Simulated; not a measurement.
Relaxed-ion elastic tensor of Sb2Pt in space group Pa-3 (No. 205; Sb on 8c, Pt on 4a) in GPa (Voigt order), PBEsol in a plane-wave PAW code; density 10.80 g/cm³, 22.49 Å³ per atom.

```
 234  63.5  63.5   0.0   0.0   0.0
63.5   234  63.5   0.0   0.0   0.0
63.5  63.5   234   0.0   0.0   0.0
 0.0   0.0   0.0  48.6   0.0   0.0
 0.0   0.0   0.0   0.0  48.6   0.0
 0.0   0.0   0.0   0.0   0.0  48.6
```

Task: Is the crystal mechanically stable?

Result: Yes: the smallest eigenvalue of C is 48.6 GPa.

Task: Work out the Voigt, Reuss and Hill averages.

Result: K_V = 120, K_R = 120, K_H = 120; G_V = 63.3, G_R = 58.7, G_H = 61.0 GPa.

Task: Give Young's modulus, Poisson's ratio, Pugh's ratio and the universal anisotropy index.

Result: E = 9KG/(3K + G) = 157 GPa; ν = 0.28; K/G = 1.97 (ductile by the Pugh limit of 1.75); A_U = 5G_V/G_R + K_V/K_R − 6 = 0.39.

Task: Estimate the sound speeds and the Debye temperature.

Result: v_l = √((K + 4G/3)/ρ) = 4320 m/s, v_t = √(G/ρ) = 2380 m/s, mean 2650 m/s; Θ = (h/k)(3n/4πV)^(1/3) v_m = 280 K.

Task: Give the Zener ratio and Young's modulus along [100], [110] and [111].

Result: A = 2C44/(C11 − C12) = 0.57; 1/E = S11 − 2(S11 − S12 − S44/2)Γ with Γ = 0, 1/4, 1/3 gives 207, 142, 129 GPa.

Task: Solve the Christoffel equation for the three sound speeds along [100], [110], [111].

Result: Eigenvalues of C_ijkl n_j n_l equal ρv². In km/s, slowest first: [100] 2.12, 2.12, 4.66; [110] 2.12, 2.81, 4.28; [111] 2.60, 2.60, 4.14.

Symmetry was held in the PBEsol relaxation. The run is not spin-polarised. The measured gap is 0.11 eV (0 K or low temperature; as given in Y. Saeed, N. Singh, D. Parker et al., Journal of Applied Physics (2013), arXiv:1402.4256), which this level misses. As this level gives no gap, shear constants depend on the k-mesh and smearing (Fermi–Dirac, 0.1 eV here). Spin–orbit coupling is left out wherever it is not named.

Potentials: the later of the program's two PAW sets.
